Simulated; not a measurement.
# AlH3 (singlet): wB97M-V, B2PLYP, RKS PBE0 over a scan of the distance Al1–H3, cc-pVDZ

Aim: run AlH3 (singlet) with these functionals over a scan of the distance Al1–H3, and hold them against the top wave-function level at the same points.

Program: an electronic-structure code, Gaussian basis. Level of theory: cc-pVDZ, all electrons in the functionals, frozen cores in the correlation of double hybrids and RPA. These are calculated values, not measurements.

Plan: wB97M-V, B2PLYP, RKS PBE0, at 1.280 Å; 1.437 Å; 1.586 Å; 1.725 Å; 1.891 Å; 2.185 Å; 2.544 Å; 2.889 Å; 3.548 Å; 4.234 Å; 5.462 Å (not every functional at every point).

21 further runs of the same task are left out: 9 for a known fault of the program, 9 that didn't finish, 3 set aside as unsound or not needed.

### Step 1. The geometry

The geometry derives from a PBE0/def2-TZVP stationary point (not a proven minimum). One bond is set to the value named and the two fragments are kept rigid.

4 atoms, charge 0, spin multiplicity 1.

Atoms are counted from 1 here; the program's logs count them from 0.

Bond lengths: Al1–H2 1.586 Å, Al1–H3 1.586 Å, Al1–H4 1.586 Å. Angles: H2–Al1–H3 120.0°, H2–Al1–H4 120.0°, H3–Al1–H4 120.0°.

No dispersion term is added; wB97M-V holds VV10 nonlocal correlation.

The geometry shown and the zero of energy belong to the point 1.586 Å. The yardstick, FCI, and other wave-function levels (R restricted, U unrestricted, valence and pair active spaces) come from earlier runs.

### Step 2. wB97M-V, 1.280 Å

in.yaml

```yaml
crystal:
  periodic: [false, false, false]
  atoms:
    - {symbol: Al, position_ang: [-0.005221, 0.008848, -0.000018]}
    - {symbol: H, position_ang: [1.580555, 0.023899, -0.000101]}
    - {symbol: H, position_ang: [-0.655713, 1.111235, -0.002270]}
    - {symbol: H, position_ang: [-0.785074, -1.371997, 0.002855]}
basis:
  gaussian: {orbitals: cc-pVDZ}
hamiltonian: {xc: {name: wB97M-V}}
output: {orbitals: {seedname: orbitals}}
```

The run is started by

```sh
> dft run in.yaml --threads 1 --pin off --events-out ev --progress --plain --max-ram 2393MiB
```

Log, shortened:

```text
Functional definition: wB97M-V
  name "wB97M-V"
  cite "Mardirossian & Head-Gordon, J. Chem. Phys. 144, 214110 (2016) doi:10.1063/1.4952647"
  cite "Becke, J. Chem. Phys. 107, 8554 (1997) doi:10.1063/1.475007"
  cite "Vydrov & Van Voorhis, J. Chem. Phys. 133, 244103 (2010) doi:10.1063/1.3521275"
  # Of w^i u^j: cxij and so on, Table III.
[...]
  gx(w, u) = 1 - cx + cx01*u + cx10*w
  gss(w, u) = css00 + css04*u^4 + css10*w + css20*w^2 + css43*w^4*u^3
  gos(w, u) = cos00 + cos10*w + (cos20 + cos21*u)*w^2 + (cos60 + cos61*u)*w^6
[...]
      + integral(e_c_pw_mod_opposite_spin*gos(b97_w_opposite, b97_u_opposite)) + vv10(b, c)
308 factors; integrals over basis functions are off by at most 1.2e-3 eV
126 factors; integrals over basis functions are off by at most 1.0e-5 eV
[...]
mean field -6642.91479895 eV, -244.1226161322 hartree, gradient 7.8e-6 eV, S^2 0.000000; 0 other end points of the search recorded, 0 dependent functions left out
reference -6642.91484475 eV, -244.1226178152 hartree; 8, 8 occupied and 25, 25 virtual orbitals, 308 factors
Total energy: -6642.91484475 eV, -244.1226178152 hartree
```

It took 1.5 s on 1 thread of Arm Neoverse V2, shared host.

### Step 3. wB97M-V, 1.437 Å

in.yaml

```yaml
crystal:
  periodic: [false, false, false]
  atoms:
    - {symbol: Al, position_ang: [-0.002541, 0.004306, -0.000009]}
    - {symbol: H, position_ang: [1.583235, 0.019357, -0.000092]}
    - {symbol: H, position_ang: [-0.732820, 1.241907, -0.002537]}
    - {symbol: H, position_ang: [-0.782395, -1.376538, 0.002864]}
basis:
  gaussian: {orbitals: cc-pVDZ}
hamiltonian: {xc: {name: wB97M-V}}
output: {forces: true, orbitals: {seedname: orbitals}}
```

Same command.

Log, shortened:

```text
Functional definition: wB97M-V
  name "wB97M-V"
  cite "Mardirossian & Head-Gordon, J. Chem. Phys. 144, 214110 (2016) doi:10.1063/1.4952647"
  cite "Becke, J. Chem. Phys. 107, 8554 (1997) doi:10.1063/1.475007"
  cite "Vydrov & Van Voorhis, J. Chem. Phys. 133, 244103 (2010) doi:10.1063/1.3521275"
  # Of w^i u^j: cxij and so on, Table III.
[...]
  gx(w, u) = 1 - cx + cx01*u + cx10*w
[...]
Total energy: -6643.67649675 eV, -244.1506080099 hartree
Atom 0 at    -0.002541     0.004306    -0.000009 Å, force     1.291734    -2.189098     0.004472 eV/Å
Atom 1 at     1.583235     0.019357    -0.000092 Å, force     0.019797    -0.032006     0.000065 eV/Å
Atom 2 at    -0.732820     1.241907    -0.002537 Å, force    -1.329977     2.253908    -0.004604 eV/Å
Atom 3 at    -0.782395    -1.376538     0.002864 Å, force     0.018446    -0.032804     0.000067 eV/Å
Dipole moment:    -0.027593     0.046762    -0.000096 e Å
```

Wall time 1.6 s (1 thread of Arm Neoverse V2, shared host).

### Step 4. wB97M-V, 1.586 Å

in.yaml

```yaml
crystal:
  periodic: [false, false, false]
  atoms:
    - {symbol: Al, position_ang: [0.000000, 0.000000, 0.000000]}
    - {symbol: H, position_ang: [1.585776, 0.015051, -0.000083]}
    - {symbol: H, position_ang: [-0.805923, 1.365794, -0.002790]}
    - {symbol: H, position_ang: [-0.779853, -1.380845, 0.002873]}
basis:
  gaussian: {orbitals: cc-pVDZ}
hamiltonian: {xc: {name: wB97M-V}}
output: {orbitals: {seedname: orbitals}}
```

The command is unchanged.

Log, shortened:

```text
Functional definition: wB97M-V
  name "wB97M-V"
  cite "Mardirossian & Head-Gordon, J. Chem. Phys. 144, 214110 (2016) doi:10.1063/1.4952647"
  cite "Becke, J. Chem. Phys. 107, 8554 (1997) doi:10.1063/1.475007"
  cite "Vydrov & Van Voorhis, J. Chem. Phys. 133, 244103 (2010) doi:10.1063/1.3521275"
  # Of w^i u^j: cxij and so on, Table III.
[...]
  gx(w, u) = 1 - cx + cx01*u + cx10*w
[...]
308 factors; integrals over basis functions are off by at most 1.0e-3 eV
126 factors; integrals over basis functions are off by at most 1.0e-5 eV
[...]
mean field -6643.85212215 eV, -244.1570621242 hartree, gradient 3.5e-5 eV, S^2 0.000000; 0 other end points of the search recorded, 0 dependent functions left out
reference -6643.85216784 eV, -244.1570638033 hartree; 8, 8 occupied and 25, 25 virtual orbitals, 308 factors
Total energy: -6643.85216784 eV, -244.1570638033 hartree
```

It took 1.4 s on 1 thread of Arm Neoverse V2, shared host.

### Step 5. wB97M-V, 1.725 Å

in.yaml

```yaml
crystal:
  periodic: [false, false, false]
  atoms:
    - {symbol: Al, position_ang: [0.002376, -0.004026, 0.000008]}
    - {symbol: H, position_ang: [1.588151, 0.011026, -0.000075]}
    - {symbol: H, position_ang: [-0.874265, 1.481611, -0.003027]}
    - {symbol: H, position_ang: [-0.777477, -1.384871, 0.002881]}
basis:
  gaussian: {orbitals: cc-pVDZ}
hamiltonian: {xc: {name: wB97M-V}}
output: {orbitals: {seedname: orbitals}}
```

Launched as before.

Log, shortened:

```text
Functional definition: wB97M-V
  name "wB97M-V"
  cite "Mardirossian & Head-Gordon, J. Chem. Phys. 144, 214110 (2016) doi:10.1063/1.4952647"
  cite "Becke, J. Chem. Phys. 107, 8554 (1997) doi:10.1063/1.475007"
  cite "Vydrov & Van Voorhis, J. Chem. Phys. 133, 244103 (2010) doi:10.1063/1.3521275"
  # Of w^i u^j: cxij and so on, Table III.
[...]
  gx(w, u) = 1 - cx + cx01*u + cx10*w
[...]
308 factors; integrals over basis functions are off by at most 1.0e-3 eV
126 factors; integrals over basis functions are off by at most 1.0e-5 eV
[...]
mean field -6643.74247813 eV, -244.1530327808 hartree, gradient 9.1e-6 eV, S^2 0.000000; 0 other end points of the search recorded, 0 dependent functions left out
reference -6643.74252363 eV, -244.1530344530 hartree; 8, 8 occupied and 25, 25 virtual orbitals, 308 factors
Total energy: -6643.74252363 eV, -244.1530344530 hartree
```

It took 1.5 s on 1 thread of Arm Neoverse V2, shared host.

From 1.586 Å: +0.110 eV.

### Step 6. wB97M-V, 1.891 Å

in.yaml

```yaml
crystal:
  periodic: [false, false, false]
  atoms:
    - {symbol: Al, position_ang: [0.005209, -0.008828, 0.000018]}
    - {symbol: H, position_ang: [1.590985, 0.006223, -0.000065]}
    - {symbol: H, position_ang: [-0.955791, 1.619775, -0.003309]}
    - {symbol: H, position_ang: [-0.774643, -1.389673, 0.002891]}
basis:
  gaussian: {orbitals: cc-pVDZ}
hamiltonian: {xc: {name: wB97M-V}}
output: {forces: true, orbitals: {seedname: orbitals}}
```

Launched as before.

Log, shortened:

```text
Functional definition: wB97M-V
  name "wB97M-V"
  cite "Mardirossian & Head-Gordon, J. Chem. Phys. 144, 214110 (2016) doi:10.1063/1.4952647"
  cite "Becke, J. Chem. Phys. 107, 8554 (1997) doi:10.1063/1.475007"
  cite "Vydrov & Van Voorhis, J. Chem. Phys. 133, 244103 (2010) doi:10.1063/1.3521275"
  # Of w^i u^j: cxij and so on, Table III.
[...]
  gx(w, u) = 1 - cx + cx01*u + cx10*w
[...]
Total energy: -6643.41966580 eV, -244.1411696466 hartree
Atom 0 at     0.005209    -0.008828     0.000018 Å, force    -1.096184     1.857698    -0.003795 eV/Å
Atom 1 at     1.590985     0.006223    -0.000065 Å, force    -0.068877     0.068593    -0.000139 eV/Å
Atom 2 at    -0.955791     1.619775    -0.003309 Å, force     1.191805    -2.019746     0.004126 eV/Å
Atom 3 at    -0.774643    -1.389673     0.002891 Å, force    -0.026744     0.093455    -0.000192 eV/Å
Dipole moment:     0.066979    -0.113508     0.000232 e Å
```

It took 1.8 s on 1 thread of Arm Neoverse V2, shared host.

From 1.586 Å: +0.433 eV.

### Step 7. wB97M-V, 2.185 Å

in.yaml

```yaml
crystal:
  periodic: [false, false, false]
  atoms:
    - {symbol: Al, position_ang: [0.010228, -0.017334, 0.000035]}
    - {symbol: H, position_ang: [1.596004, -0.002283, -0.000048]}
    - {symbol: H, position_ang: [-1.100182, 1.864473, -0.003809]}
    - {symbol: H, position_ang: [-0.769625, -1.398179, 0.002908]}
basis:
  gaussian: {orbitals: cc-pVDZ}
hamiltonian: {xc: {name: wB97M-V}}
output: {forces: true, orbitals: {seedname: orbitals}}
```

Same command.

Log, shortened:

```text
Functional definition: wB97M-V
  name "wB97M-V"
  cite "Mardirossian & Head-Gordon, J. Chem. Phys. 144, 214110 (2016) doi:10.1063/1.4952647"
  cite "Becke, J. Chem. Phys. 107, 8554 (1997) doi:10.1063/1.475007"
  cite "Vydrov & Van Voorhis, J. Chem. Phys. 133, 244103 (2010) doi:10.1063/1.3521275"
  # Of w^i u^j: cxij and so on, Table III.
[...]
  gx(w, u) = 1 - cx + cx01*u + cx10*w
[...]
Total energy: -6642.63210318 eV, -244.1122272543 hartree
Atom 0 at     0.010228    -0.017334     0.000035 Å, force    -1.281208     2.171257    -0.004435 eV/Å
Atom 1 at     1.596004    -0.002283    -0.000048 Å, force    -0.103725     0.130504    -0.000266 eV/Å
Atom 2 at    -1.100182     1.864473    -0.003809 Å, force     1.449023    -2.455653     0.005016 eV/Å
Atom 3 at    -0.769625    -1.398179     0.002908 Å, force    -0.064090     0.153892    -0.000315 eV/Å
Dipole moment:     0.136604    -0.231503     0.000473 e Å
```

Run time: 1.6 s. Hardware: 1 thread of Arm Neoverse V2, shared host.

From 1.586 Å: +1.220 eV.

### Step 8. wB97M-V, 2.544 Å

in.yaml

```yaml
crystal:
  periodic: [false, false, false]
  atoms:
    - {symbol: Al, position_ang: [0.016357, -0.027720, 0.000057]}
    - {symbol: H, position_ang: [1.602133, -0.012669, -0.000026]}
    - {symbol: H, position_ang: [-1.276496, 2.163272, -0.004419]}
    - {symbol: H, position_ang: [-0.763496, -1.408565, 0.002930]}
basis:
  gaussian: {orbitals: cc-pVDZ}
magnetization: {spin_polarized: true, initial_magnetization: 0}
hamiltonian: {xc: {name: wB97M-V}}
output: {forces: true, orbitals: {seedname: orbitals}}
```

Same command.

Log, shortened:

```text
Functional definition: wB97M-V
  name "wB97M-V"
  cite "Mardirossian & Head-Gordon, J. Chem. Phys. 144, 214110 (2016) doi:10.1063/1.4952647"
  cite "Becke, J. Chem. Phys. 107, 8554 (1997) doi:10.1063/1.475007"
  cite "Vydrov & Van Voorhis, J. Chem. Phys. 133, 244103 (2010) doi:10.1063/1.3521275"
  # Of w^i u^j: cxij and so on, Table III.
[...]
  gx(w, u) = 1 - cx + cx01*u + cx10*w
[...]
Total energy: -6641.62389987 eV, -244.0751764660 hartree
Atom 0 at     0.016357    -0.027720     0.000057 Å, force    -1.136893     1.926688    -0.003936 eV/Å
Atom 1 at     1.602133    -0.012669    -0.000026 Å, force    -0.122022     0.191620    -0.000391 eV/Å
Atom 2 at    -1.276496     2.163272    -0.004419 Å, force     1.367658    -2.317764     0.004735 eV/Å
Atom 3 at    -0.763496    -1.408565     0.002930 Å, force    -0.108743     0.199456    -0.000408 eV/Å
Dipole moment:     0.218273    -0.369907     0.000756 e Å
```

Run time: 2.5 s. Hardware: 1 thread of Arm Neoverse V2, shared host.

From the report: ⟨S²⟩ of the determinant 0.000 (pure singlet: 0.00).

From 1.586 Å: +2.228 eV.

### Step 9. wB97M-V, 2.889 Å

in.yaml

```yaml
crystal:
  periodic: [false, false, false]
  atoms:
    - {symbol: Al, position_ang: [0.022247, -0.037701, 0.000077]}
    - {symbol: H, position_ang: [1.608023, -0.022650, -0.000006]}
    - {symbol: H, position_ang: [-1.445935, 2.450418, -0.005006]}
    - {symbol: H, position_ang: [-0.757606, -1.418546, 0.002950]}
basis:
  gaussian: {orbitals: cc-pVDZ}
magnetization: {spin_polarized: true, initial_magnetization: 0}
hamiltonian: {xc: {name: wB97M-V}}
output: {forces: true, orbitals: {seedname: orbitals}}
```

The command is unchanged.

Log:

```text
Functional definition: wB97M-V
  name "wB97M-V"
  cite "Mardirossian & Head-Gordon, J. Chem. Phys. 144, 214110 (2016) doi:10.1063/1.4952647"
  cite "Becke, J. Chem. Phys. 107, 8554 (1997) doi:10.1063/1.475007"
  cite "Vydrov & Van Voorhis, J. Chem. Phys. 133, 244103 (2010) doi:10.1063/1.3521275"
  # Of w^i u^j: cxij and so on, Table III.
  parameter omega = 0.3/bohr
  parameter cx = 0.15
  parameter cx01 = 1.007
  parameter cx10 = 0.259
  parameter css00 = 0.443
  parameter css04 = -1.437
  parameter css10 = -4.535
  parameter css20 = -3.390
  parameter css43 = 4.278
  parameter cos00 = 1.000
  parameter cos10 = 1.358
  parameter cos20 = 2.924
  parameter cos21 = -8.812
  parameter cos60 = -1.390
  parameter cos61 = 9.142
  parameter b = 6.0
  parameter c = 0.01
  gx(w, u) = 1 - cx + cx01*u + cx10*w
  gss(w, u) = css00 + css04*u^4 + css10*w + css20*w^2 + css43*w^4*u^3
  gos(w, u) = cos00 + cos10*w + (cos20 + cos21*u)*w^2 + (cos60 + cos61*u)*w^6
  exchange = spin_sum(e_x_unif_sr(omega)*gx(b97_w, b97_u_x)) + cx*exact_x_sr(omega) + exact_x_lr(omega)
  correlation = spin_sum(e_c_pw_mod_same_spin*gss(b97_w, b97_u_same))
      + integral(e_c_pw_mod_opposite_spin*gos(b97_w_opposite, b97_u_opposite)) + vv10(b, c)
308 factors; integrals over basis functions are off by at most 1.1e-3 eV
126 factors; integrals over basis functions are off by at most 2.4e-5 eV
mean field evaluation 1: about -6639.8603 eV, gradient 7.7e0 eV
mean field evaluation 2: about -6640.5373 eV, gradient 4.0e0 eV
mean field evaluation 4: about -6640.7599 eV, gradient 1.0e-1 eV
mean field evaluation 8: about -6640.7584 eV, gradient 2.3e-3 eV
mean field evaluation 16: about -6640.7721 eV, gradient 2.0e-3 eV
mean field -6640.77207208 eV, -244.0438723720 hartree, gradient 1.8e-5 eV, S^2 0.172786; 3 other end points of the search recorded, 0 dependent functions left out
the calculation of the forces begins
reference -6640.77211782 eV, -244.0438740527 hartree; 8, 8 occupied and 25, 25 virtual orbitals, 308 factors
Total energy: -6640.77211782 eV, -244.0438740527 hartree
Atom 0 at     0.022247    -0.037701     0.000077 Å, force    -0.818267     1.386713    -0.002833 eV/Å
Atom 1 at     1.608023    -0.022650    -0.000006 Å, force    -0.068948     0.187815    -0.000385 eV/Å
Atom 2 at    -1.445935     2.450418    -0.005006 Å, force     1.018287    -1.725685     0.003525 eV/Å
Atom 3 at    -0.757606    -1.418546     0.002950 Å, force    -0.131071     0.151158    -0.000307 eV/Å
Dipole moment:     0.237162    -0.401917     0.000821 e Å
```

Run time: 4.7 s. Hardware: 1 thread of Arm Neoverse V2, shared host.

From the report: ⟨S²⟩ of the determinant 0.173 (pure singlet: 0.00).

From 1.586 Å: +3.080 eV.

(Continued in part 2 of 3.)
